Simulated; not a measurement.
# AlH₄+ (singlet): correlated methods under varied settings at distance H2–H3 = 2.068 Å

Aim: run AlH₄+ (singlet) at one geometry under a spread of methods and options, and see what each costs and gives.

Computed with an electronic-structure code, Gaussian basis. Level: the settings change from run to run.

52 further runs of the same task are left out: 33 for a known fault of the program, 1 for a mislabelled method, 13 that didn't finish, 5 set aside as unsound or not needed.

**1. The system**

The geometry derives from a PBE0/def2-TZVP stationary point (not a proven minimum). One bond is set to the value named and the two fragments are kept rigid.

5 atoms, charge 1, spin multiplicity 1.

Atoms are counted from 1 here; the program's logs count them from 0.

Bond lengths: Al1–H4 1.552 Å, Al1–H5 1.552 Å. Angles: H4–Al1–H5 164.0°.

Geometry (Å):

```
Al    0.0000   -0.0422   -0.1186
H     0.0000   -0.4270    1.9224
H     0.0000    1.6410    1.9224
H     0.0000    1.4947   -0.3348
H     0.0000   -1.5791   -0.3348
```

**2. MRCISD+Q(relaxed)(4,4)/6-31G***

in.yaml

```yaml
crystal:
  periodic: [false, false, false]
  atoms:
    - {symbol: Al, position_ang: [0.000000, -0.042199, -0.118619]}
    - {symbol: H, position_ang: [0.000001, -0.426992, 1.922431]}
    - {symbol: H, position_ang: [-0.000001, 1.641008, 1.922431]}
    - {symbol: H, position_ang: [-0.000001, 1.494736, -0.334770]}
    - {symbol: H, position_ang: [0.000001, -1.579134, -0.334771]}
basis:
  gaussian: {orbitals: "6-31G*"}
total_charge: 1
correlation: {method: fic_mrcisd_q_relaxed, electrons: outside_noble_gas, active_space: {window: {electrons: 4, orbitals: 4}}}
```

Started as:

```console
> dft run in.yaml --threads 1 --pin off --events-out ev --progress --plain --max-ram 2393MiB
```

What it wrote:

```text
Functional definition: HF
  name "HF"
  cite "Fock, Z. Phys. 61, 126 (1930) doi:10.1007/BF01340294"
  parent pbe
  exchange = exact_x
  correlation = 0
294 factors; integrals over basis functions are off by at most 5.7e-4 eV
mean field evaluation 1: about -6630.9129 eV, gradient 8.1e0 eV
mean field evaluation 2: about -6630.9162 eV, gradient 8.1e0 eV
mean field evaluation 4: about -6631.4701 eV, gradient 6.7e-1 eV
mean field evaluation 8: about -6631.4752 eV, gradient 4.3e-4 eV
mean field evaluation 16: about -6631.1586 eV, gradient 5.6e0 eV
mean field -6631.47516117 eV, -243.7022171977 hartree, gradient 1.9e-6 eV, S^2 0.000000; 1 other end points of the search recorded, 0 dependent functions left out; unrestricted orbitals would lower it
reference -6631.47516117 eV, -243.7022171977 hartree; 8, 8 occupied and 19, 19 virtual orbitals, 294 factors
state -6633.92830263 eV, -243.7923684837 hartree
contracted CI cycle   1: correlation 0.00000000 eV, 0.0000000000 hartree, residual 6.81e0 eV
contracted CI cycle   2: correlation -1.04264332 eV, -0.0383164352 hartree, residual 1.56e0 eV
contracted CI cycle   3: correlation -1.10786526 eV, -0.0407132975 hartree, residual 7.37e-1 eV
contracted CI cycle   4: correlation -1.12166138 eV, -0.0412202955 hartree, residual 3.90e-1 eV
contracted CI cycle   5: correlation -1.12575266 eV, -0.0413706474 hartree, residual 1.99e-1 eV
contracted CI cycle   6: correlation -1.12690919 eV, -0.0414131489 hartree, residual 9.48e-2 eV
contracted CI cycle   7: correlation -1.12716155 eV, -0.0414224231 hartree, residual 4.15e-2 eV
contracted CI cycle   8: correlation -1.12720666 eV, -0.0414240805 hartree, residual 1.93e-2 eV
contracted CI cycle   9: correlation -1.12721704 eV, -0.0414244621 hartree, residual 9.07e-3 eV
contracted CI cycle  10: correlation -1.12721955 eV, -0.0414245543 hartree, residual 5.05e-3 eV
contracted CI cycle  11: correlation -1.12722026 eV, -0.0414245803 hartree, residual 2.73e-3 eV
contracted CI cycle  12: correlation -1.12722044 eV, -0.0414245872 hartree, residual 1.37e-3 eV
contracted CI cycle  13: correlation -1.12722049 eV, -0.0414245888 hartree, residual 6.35e-4 eV
state -6633.92830263 eV, -243.7923684837 hartree; corrected -6635.09570534 eV, -243.8352697419 hartree
state -6633.92023739 eV, -243.7920720915 hartree
contracted CI cycle   1: correlation 0.00000000 eV, 0.0000000000 hartree, residual 6.78e0 eV
contracted CI cycle   2: correlation -1.04032040 eV, -0.0382310696 hartree, residual 1.59e0 eV
contracted CI cycle   3: correlation -1.10973271 eV, -0.0407819247 hartree, residual 8.00e-1 eV
contracted CI cycle   4: correlation -1.12663811 eV, -0.0414031868 hartree, residual 4.23e-1 eV
contracted CI cycle   5: correlation -1.13159225 eV, -0.0415852481 hartree, residual 2.34e-1 eV
contracted CI cycle   6: correlation -1.13317159 eV, -0.0416432877 hartree, residual 1.22e-1 eV
contracted CI cycle   7: correlation -1.13356116 eV, -0.0416576044 hartree, residual 5.83e-2 eV
contracted CI cycle   8: correlation -1.13364831 eV, -0.0416608070 hartree, residual 2.59e-2 eV
contracted CI cycle   9: correlation -1.13366737 eV, -0.0416615072 hartree, residual 1.17e-2 eV
contracted CI cycle  10: correlation -1.13367118 eV, -0.0416616473 hartree, residual 5.54e-3 eV
contracted CI cycle  11: correlation -1.13367209 eV, -0.0416616810 hartree, residual 2.68e-3 eV
contracted CI cycle  12: correlation -1.13367228 eV, -0.0416616878 hartree, residual 1.32e-3 eV
contracted CI cycle  13: correlation -1.13367232 eV, -0.0416616892 hartree, residual 6.40e-4 eV
state -6633.92023739 eV, -243.7920720915 hartree; corrected -6635.09798484 eV, -243.8353535120 hartree
state -6633.92023739 eV, -243.7920720915 hartree; corrected -6635.09798484 eV, -243.8353535120 hartree
WARN: the results are in doubt because another end's mean lies 0.008 eV lower, and its corrected mean 0.002 eV higher
Total energy: -6635.09798484 eV, -243.8353535120 hartree
In doubt: another end's mean lies 0.008 eV lower, and its corrected mean 0.002 eV higher
```

Wall time 0.72 s (1 thread of Arm Neoverse V1, shared host).

From the report: 36 determinants; active occupations 1.97, 1.61, 0.39, 0.03. Mind the lines of doubt at the end of the log.

**3. CASCI(6,6)/STO-3G**

in.yaml, as its differences from that of step 2:

```diff
@@ -9,4 +9,6 @@
 basis:
-  gaussian: {orbitals: "6-31G*"}
+  gaussian: {orbitals: STO-3G}
 total_charge: 1
-correlation: {method: fic_mrcisd_q_relaxed, electrons: outside_noble_gas, active_space: {window: {electrons: 4, orbitals: 4}}}
+hamiltonian: {pseudopotentials: {relativity: none}}
+correlation: {active_space: {window: {electrons: 6, orbitals: 6}, fixed_orbitals: true}}
+output: {forces: true}
```

The command is unchanged.

What it wrote:

```text
Functional definition: HF
  name "HF"
  cite "Fock, Z. Phys. 61, 126 (1930) doi:10.1007/BF01340294"
  parent pbe
  exchange = exact_x
  correlation = 0
141 factors; integrals over basis functions are off by at most 8.6e-5 eV
mean field evaluation 1: about -6551.5458 eV, gradient 1.1e1 eV
mean field evaluation 2: about -6551.5383 eV, gradient 1.1e1 eV
mean field evaluation 4: about -6552.3159 eV, gradient 1.3e0 eV
mean field evaluation 8: about -6552.3273 eV, gradient 1.9e-5 eV
mean field evaluation 16: about -6546.8126 eV, gradient 2.3e1 eV
mean field -6552.32725384 eV, -240.7935852517 hartree, gradient 2.7e-6 eV, S^2 0.000000; 1 other end points of the search recorded, 0 dependent functions left out
reference -6552.32725384 eV, -240.7935852517 hartree; 8, 8 occupied and 5, 5 virtual orbitals, 141 factors
state -6556.05737185 eV, -240.9306645601 hartree
the calculation of the forces begins
Total energy: -6556.05737185 eV, -240.9306645601 hartree
Atom 0 at     0.000000    -0.042199    -0.118619 Å, force    -0.000000     0.444693    -0.216427 eV/Å
Atom 1 at     0.000001    -0.426992     1.922431 Å, force    -0.000001     1.365089     0.118915 eV/Å
Atom 2 at    -0.000001     1.641008     1.922431 Å, force     0.000001    -1.616064     0.172046 eV/Å
Atom 3 at    -0.000001     1.494736    -0.334770 Å, force     0.000001    -1.801860    -0.269617 eV/Å
Atom 4 at     0.000001    -1.579134    -0.334771 Å, force    -0.000001     1.608142     0.195083 eV/Å
Dipole moment:     0.000000    -0.079847     0.030547 e Å
```

It took 0.12 s on 1 thread of Arm Neoverse V1, shared host.

From the report: 200 determinants; active occupations 1.99, 1.98, 1.49, 0.51, 0.03, 0.01.

**4. BCCD on RHF/cc-pVDZ**

in.yaml, as its differences from that of step 3:

```diff
@@ -9,6 +9,5 @@
 basis:
-  gaussian: {orbitals: STO-3G}
+  gaussian: {orbitals: cc-pVDZ}
 total_charge: 1
-hamiltonian: {pseudopotentials: {relativity: none}}
-correlation: {active_space: {window: {electrons: 6, orbitals: 6}, fixed_orbitals: true}}
-output: {forces: true}
+magnetization: {spin_polarized: false}
+correlation: {method: bccd, electrons: all, diis_vectors: 12}
```

Same command.

What it wrote:

```text
Functional definition: HF
  name "HF"
  cite "Fock, Z. Phys. 61, 126 (1930) doi:10.1007/BF01340294"
  parent pbe
  exchange = exact_x
  correlation = 0
352 factors; integrals over basis functions are off by at most 1.5e-3 eV
mean field evaluation 1: about -6631.4663 eV, gradient 8.2e0 eV
mean field evaluation 2: about -6631.4668 eV, gradient 8.2e0 eV
mean field evaluation 4: about -6631.9941 eV, gradient 6.4e-1 eV
mean field evaluation 8: about -6631.9994 eV, gradient 7.0e-4 eV
mean field evaluation 16: about -6623.9602 eV, gradient 1.3e1 eV
mean field evaluation 32: about -6626.7741 eV, gradient 1.2e1 eV
mean field -6631.99943867 eV, -243.7214840405 hartree, gradient 2.3e-6 eV, S^2 0.000000; 1 other end points of the search recorded, 0 dependent functions left out; unrestricted orbitals would lower it
unrestricted determinant -6633.64913635 eV, -243.7821093119 hartree, S^2 0.8852
reference -6631.99943867 eV, -243.7214840405 hartree; 8, 8 occupied and 30, 30 virtual orbitals, 352 factors
second order -2.85722005 eV of doubles, -0.00000000 eV of singles
cycle   1  -3.53685816 eV  change   -6.8e-1 eV  update   1.2e-1
cycle   2  -3.97620358 eV  change   -4.4e-1 eV  update   6.9e-2
cycle   3  -4.19797015 eV  change   -2.2e-1 eV  update   4.6e-2
cycle   4  -4.17084277 eV  change    2.7e-2 eV  update   1.4e-2
cycle   5  -4.19327619 eV  change   -2.2e-2 eV  update   7.4e-3
cycle   6  -4.19664000 eV  change   -3.4e-3 eV  update   2.9e-3
cycle   7  -4.19424303 eV  change    2.4e-3 eV  update   1.7e-3
cycle   8  -4.19411144 eV  change    1.3e-4 eV  update   6.4e-4
cycle   9  -4.19502318 eV  change   -9.1e-4 eV  update   2.7e-4
cycle  10  -4.19482480 eV  change    2.0e-4 eV  update   1.2e-4
cycle  11  -4.19461785 eV  change    2.1e-4 eV  update   6.0e-5
cycle  12  -4.19468456 eV  change   -6.7e-5 eV  update   2.2e-5
cycle  13  -4.19468558 eV  change   -1.0e-6 eV  update   5.3e-6
Total energy: -6636.19412425 eV, -243.8756358922 hartree
```

Wall time 0.66 s (1 thread of Arm Neoverse V1, shared host).

From the report: correlation -4.1947 eV; largest double amplitude 0.38.

**5. CCSD on RHF/cc-pVDZ**

in.yaml, as its differences from that of step 4:

```diff
@@ -12,2 +12,2 @@
 magnetization: {spin_polarized: false}
-correlation: {method: bccd, electrons: all, diis_vectors: 12}
+correlation: {method: ccsd, electrons: outside_noble_gas}
```

Launched as before.

What it wrote:

```text
Functional definition: HF
  name "HF"
  cite "Fock, Z. Phys. 61, 126 (1930) doi:10.1007/BF01340294"
  parent pbe
  exchange = exact_x
  correlation = 0
352 factors; integrals over basis functions are off by at most 1.5e-3 eV
mean field evaluation 1: about -6631.4663 eV, gradient 8.2e0 eV
mean field evaluation 2: about -6631.4668 eV, gradient 8.2e0 eV
mean field evaluation 4: about -6631.9941 eV, gradient 6.4e-1 eV
mean field evaluation 8: about -6631.9994 eV, gradient 7.0e-4 eV
mean field evaluation 16: about -6623.9602 eV, gradient 1.3e1 eV
mean field evaluation 32: about -6626.7741 eV, gradient 1.2e1 eV
mean field -6631.99943867 eV, -243.7214840405 hartree, gradient 2.3e-6 eV, S^2 0.000000; 1 other end points of the search recorded, 0 dependent functions left out; unrestricted orbitals would lower it
unrestricted determinant -6633.64913635 eV, -243.7821093119 hartree, S^2 0.8852
5 core orbitals not correlated: weight in the atoms' cores, before any rotation towards them, 1.000 or more for the frozen orbitals, at most 0.000 for the correlated occupied ones
reference -6631.99943867 eV, -243.7214840405 hartree; 3, 3 occupied and 30, 30 virtual orbitals, 352 factors
second order -2.72389462 eV of doubles, -0.00000000 eV of singles
cycle   1  -3.37556259 eV  change   -6.5e-1 eV  update   1.2e-1
cycle   2  -3.90560342 eV  change   -5.3e-1 eV  update   7.2e-2
cycle   3  -4.05425802 eV  change   -1.5e-1 eV  update   3.7e-2
cycle   4  -4.04744671 eV  change    6.8e-3 eV  update   1.4e-2
cycle   5  -4.05766274 eV  change   -1.0e-2 eV  update   5.7e-3
cycle   6  -4.06280056 eV  change   -5.1e-3 eV  update   2.8e-3
cycle   7  -4.05892053 eV  change    3.9e-3 eV  update   1.1e-3
cycle   8  -4.06064925 eV  change   -1.7e-3 eV  update   5.0e-4
cycle   9  -4.06090528 eV  change   -2.6e-4 eV  update   1.4e-4
cycle  10  -4.06058007 eV  change    3.3e-4 eV  update   7.3e-5
cycle  11  -4.06062171 eV  change   -4.2e-5 eV  update   2.6e-5
cycle  12  -4.06062786 eV  change   -6.2e-6 eV  update   1.0e-5
cycle  13  -4.06063489 eV  change   -7.0e-6 eV  update   3.3e-6
Total energy: -6636.06007357 eV, -243.8707096205 hartree
```

It took 0.39 s on 1 thread of Arm Neoverse V1, shared host.

From the report: correlation -4.0606 eV; T1 0.056; largest double amplitude 0.38.

[end of part 1 of 2]
